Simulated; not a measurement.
In the unnamed program at the r²SCAN level (PAW), HfO2 in the monoclinic phase (P2_1/c; Hf on 4e, O on 4e, O on 4e) relaxes to a = 5.114 Å, b = 5.182 Å, c = 5.295 Å, β = 99.5°. Against the elements it lies at -3.77 eV/atom, with no fitted shifts.

The Kohn–Sham gap is 4.59 eV (indirect).

Measured, for comparison: gap (eV) 5.70 [temperature not stated; as given in Kamal Choudhary, Qin Zhang, Andrew C.E. Reid et al., Scientific Data (2018), arXiv:1804.01032] against 4.59 (no spin–orbit coupling). The calculation is for a static lattice.

Symmetry was held in the r²SCAN relaxation. No spin polarisation was allowed. The references are the lowest solids computed at this level, not always the standard phases (solids in place of the gases). Scalar-relativistic: spin–orbit coupling is off unless named, which matters more the heavier the elements.

Potentials: the later of the program's two PAW sets.
